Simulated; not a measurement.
# Au(CO)Cl (CAuClO): single points with varied inputs

How do the results and run time of Au(CO)Cl (CAuClO) respond when the settings are drawn wide?

Program: an electronic-structure code, Gaussian basis. Level of theory: the settings change from run to run. These are calculated values, not measurements.

## 1. The relaxed structure

The geometry comes from an earlier relaxation with PBE-D4 in a triple-zeta def2 set; it is a stationary point. Au takes a core potential in def2 sets; no spin-orbit term is included.

4 atoms, charge 0, spin multiplicity 1.

Atoms are counted from 1 here; the program's logs count them from 0.

Bond lengths: Au1–C2 1.882 Å, Au1–Cl4 2.234 Å, C2–O3 1.145 Å. Angles: C2–Au1–Cl4 179.9°, Au1–C2–O3 179.9°.

## 2. wB97X/def2-mTZVPP

This run has coordinates scaled by 0.96, the search for lower states set to off.

in.yaml

```yaml
crystal:
  periodic: [false, false, false]
  atoms:
    - {symbol: Au, position_ang: [-0.005669, 0.003540, -0.642106]}
    - {symbol: C, position_ang: [0.007929, -0.003916, 1.164955]}
    - {symbol: O, position_ang: [0.016553, -0.009531, 2.263820]}
    - {symbol: Cl, position_ang: [-0.018813, 0.009907, -2.786670]}
basis:
  gaussian: {orbitals: def2-mTZVPP}
hamiltonian: {xc: {name: wB97X}}
scf: {lower_state_search: off}
```

Command:

```bash
$ dft run in.yaml --threads 4 --pin off --events-out ev --progress --plain --max-ram 3916MiB
```

Log (excerpt; [...] marks lines left out):

```text
Functional definition: wB97X
  name "wB97X"
  cite "Chai & Head-Gordon, J. Chem. Phys. 128, 084106 (2008) doi:10.1063/1.2834918"
  cite "Becke, J. Chem. Phys. 107, 8554 (1997) doi:10.1063/1.475007"
[...]
  # The coefficients of nought are those of the uniform gas.
[...]
      + exact_x_lr(omega)
[...]
      + integral(e_c_pw_opposite_spin*poly(b97_u_opposite, 1, cos1, cos2, cos3, cos4))
[...]
958 factors; their error is unknown
253 factors; integrals over basis functions are off by at most 2.1e-5 eV
[...]
mean field -19302.67737083 eV, -709.3603095533 hartree, gradient 8.4e-6 eV, S^2 0.000000; 0 other end points of the search recorded, 0 dependent functions left out
reference -19302.67733939 eV, -709.3603083981 hartree; 25, 25 occupied and 81, 81 virtual orbitals, 958 factors
Total energy: -19302.67733939 eV, -709.3603083981 hartree
Checks for a lower state left out: stability, starts, cluster_reference, orbital_swaps, neighbouring_geometries, increment
```

It took 0.95 s on 4 threads of INTEL XEON PLATINUM 8581C at 2.10GHz, shared host.

## 3. B3LYP/def2-mTZVP

in.yaml

```yaml
crystal:
  periodic: [false, false, false]
  atoms:
    - {symbol: Au, position_ang: [-0.005906, 0.003688, -0.668860]}
    - {symbol: C, position_ang: [0.008260, -0.004079, 1.213495]}
    - {symbol: O, position_ang: [0.017243, -0.009928, 2.358146]}
    - {symbol: Cl, position_ang: [-0.019597, 0.010319, -2.902781]}
basis:
  gaussian: {orbitals: def2-mTZVP}
hamiltonian: {xc: {name: B3LYP}}
output: {forces: true}
```

Same command.

Log (excerpt; [...] marks lines left out):

```text
Functional definition: B3LYP
  name "B3LYP"
  cite "Stephens, Devlin, Chabalowski & Frisch, J. Phys. Chem. 98, 11623 (1994) doi:10.1021/j100096a001"
  cite "Becke, Phys. Rev. A 38, 3098 (1988) doi:10.1103/PhysRevA.38.3098"
  cite "Lee, Yang & Parr, Phys. Rev. B 37, 785 (1988) doi:10.1103/PhysRevB.37.785"
  cite "Vosko, Wilk & Nusair, Can. J. Phys. 58, 1200 (1980) doi:10.1139/p80-159"
[...]
1001 factors; integrals over basis functions are off by at most 4.5e-4 eV
[...]
mean field -19304.85176053 eV, -709.4402169011 hartree, gradient 1.5e-5 eV, S^2 0.000000; 0 other end points of the search recorded, 0 dependent functions left out
[...]
reference -19304.85198223 eV, -709.4402250482 hartree; 25, 25 occupied and 76, 76 virtual orbitals, 1001 factors
Total energy: -19304.85198223 eV, -709.4402250482 hartree
Atom 0 at    -0.005906     0.003688    -0.668860 Å, force     0.003026    -0.000996    -0.051815 eV/Å
Atom 1 at     0.008260    -0.004079     1.213495 Å, force     0.011643    -0.009000     1.946663 eV/Å
Atom 2 at     0.017243    -0.009928     2.358146 Å, force    -0.008532     0.006770    -1.186772 eV/Å
Atom 3 at    -0.019597     0.010319    -2.902781 Å, force    -0.006137     0.003226    -0.708076 eV/Å
Dipole moment:     0.005227    -0.002544     0.807881 e Å
```

It took 1.1 s on 4 threads of INTEL XEON PLATINUM 8581C at 2.10GHz, shared host.

Largest force 1.947 eV/Å, dipole 3.88 D.

## 4. wB97X-V/def2-TZVPP

in.yaml, as its differences from that of step 3:

```diff
@@ -8,4 +8,4 @@
 basis:
-  gaussian: {orbitals: def2-mTZVP}
-hamiltonian: {xc: {name: B3LYP}}
+  gaussian: {orbitals: def2-TZVPP}
+hamiltonian: {xc: {name: wB97X-V}}
 output: {forces: true}
```

Launched as before.

Log (excerpt; [...] marks lines left out):

```text
Functional definition: wB97X-V
  name "wB97X-V"
  cite "Mardirossian & Head-Gordon, Phys. Chem. Chem. Phys. 16, 9904 (2014) doi:10.1039/C3CP54374A"
  cite "Becke, J. Chem. Phys. 107, 8554 (1997) doi:10.1063/1.475007"
  cite "Vydrov & Van Voorhis, J. Chem. Phys. 133, 244103 (2010) doi:10.1063/1.3521275"
[...]
      + integral(e_c_pw_opposite_spin*poly(b97_u_opposite, cos0, cos1)) + vv10(b, c)
1017 factors; their error is unknown
173 factors; integrals over basis functions are off by at most 4.8e-5 eV
[...]
mean field -19299.88778023 eV, -709.2577939898 hartree, gradient 2.0e-5 eV, S^2 0.000000; 0 other end points of the search recorded, 0 dependent functions left out
[...]
reference -19299.88777840 eV, -709.2577939224 hartree; 25, 25 occupied and 135, 135 virtual orbitals, 1017 factors
Total energy: -19299.88777840 eV, -709.2577939224 hartree
Atom 0 at    -0.005906     0.003688    -0.668860 Å, force     0.002035    -0.000788    -0.324536 eV/Å
Atom 1 at     0.008260    -0.004079     1.213495 Å, force     0.015525    -0.011892     2.411708 eV/Å
Atom 2 at     0.017243    -0.009928     2.358146 Å, force    -0.015561     0.011404    -2.067178 eV/Å
Atom 3 at    -0.019597     0.010319    -2.902781 Å, force    -0.001999     0.001277    -0.019994 eV/Å
Dipole moment:     0.005693    -0.002766     0.885919 e Å
```

Wall time 2.9 s (4 threads of INTEL XEON PLATINUM 8581C at 2.10GHz, shared host).

Largest force 2.412 eV/Å, dipole 4.26 D.

## 5. r2SCAN50/def2-mTZVP

Set apart from the defaults: D3(BJ) dispersion, the search for lower states set to off.

in.yaml, as its differences from that of step 4:

```diff
@@ -8,4 +8,5 @@
 basis:
-  gaussian: {orbitals: def2-TZVPP}
-hamiltonian: {xc: {name: wB97X-V}}
+  gaussian: {orbitals: def2-mTZVP}
+hamiltonian: {xc: {name: r2SCAN50}, dispersion: d3bj}
+scf: {lower_state_search: off}
 output: {forces: true}
```

Same command.

Log (excerpt; [...] marks lines left out):

```text
Warning: the engine holds no damping parameters fitted to this dispersion correction and functional, so the run takes those fitted to r2scan50 beside the three-body term, which d3bj leaves out (hamiltonian.dispersion, under Limitations)
Functional definition: r2SCAN50
  name "r2SCAN50"
  cite "Bursch, Neugebauer, Ehlert & Grimme, J. Chem. Phys. 156, 134105 (2022) doi:10.1063/5.0086040"
  cite "Furness, Kaplan, Ning, Perdew & Sun, J. Phys. Chem. Lett. 11, 8208 (2020) doi:10.1021/acs.jpclett.0c02405"
  cite "Furness, Kaplan, Ning, Perdew & Sun, J. Phys. Chem. Lett. 11, 9248 (2020) doi:10.1021/acs.jpclett.0c03077"
  parent r2scan
[...]
1001 factors; integrals over basis functions are off by at most 4.5e-4 eV
[...]
mean field -19297.75627185 eV, -709.1794625013 hartree, gradient 6.7e-6 eV, S^2 0.000000; 0 other end points of the search recorded, 0 dependent functions left out
[...]
reference -19297.75627907 eV, -709.1794627670 hartree; 25, 25 occupied and 76, 76 virtual orbitals, 1001 factors
Total energy: -19297.79205869 eV, -709.1807776437 hartree
Atom 0 at    -0.005906     0.003688    -0.668860 Å, force     0.002964    -0.001162    -0.153483 eV/Å
Atom 1 at     0.008260    -0.004079     1.213495 Å, force     0.028357    -0.020368     4.032545 eV/Å
Atom 2 at     0.017243    -0.009928     2.358146 Å, force    -0.028613     0.019943    -3.730101 eV/Å
Atom 3 at    -0.019597     0.010319    -2.902781 Å, force    -0.002708     0.001588    -0.148961 eV/Å
Dipole moment:     0.006150    -0.002981     0.960047 e Å
Checks for a lower state left out: stability, starts, cluster_reference, orbital_swaps, neighbouring_geometries, increment
```

Run time: 1.1 s. Hardware: 4 threads of INTEL XEON PLATINUM 8581C at 2.10GHz, shared host.

Largest force 4.033 eV/Å, dipole 4.61 D.

## 6. The runs in one table

```csv
level,charge,multiplicity,geometry,functions,energy (eV),time
wB97X/def2-mTZVPP,0,1,scaled,106,-19302.677,0.95 s
B3LYP/def2-mTZVP,0,1,relaxed,101,-19304.852,1.1 s
wB97X-V/def2-TZVPP,0,1,relaxed,160,-19299.888,2.9 s
r2SCAN50/def2-mTZVP,0,1,relaxed,101,-19297.792,1.1 s
```

## 7. Results

```
                                         quantity                      value
                                             runs                          4
                                         quickest  wB97X/def2-mTZVPP, 0.95 s
                                          slowest  wB97X-V/def2-TZVPP, 2.9 s
spread of total energies, same state and geometry                     7.1 eV
                  dipole, same state and geometry             3.88 to 4.61 D
```

What this shows: wB97X-V/def2-TZVPP took 3 times as long as wB97X/def2-mTZVPP. The jobs differ in tasks and options as well as level. The totals spread over 7 eV; they can't be compared across methods or bases. At the PBE-D4/def2-TZVP geometry and in the same state, the sound runs without point charges leave forces up to 4.03 eV/Å (r2SCAN50/def2-mTZVP). At that geometry and state the dipole changes by 19 % between the lowest and highest value.

Hardware for the timed runs behind this: 4 threads of Intel Xeon Platinum 8581C. The machines were shared, and the program was a development build.
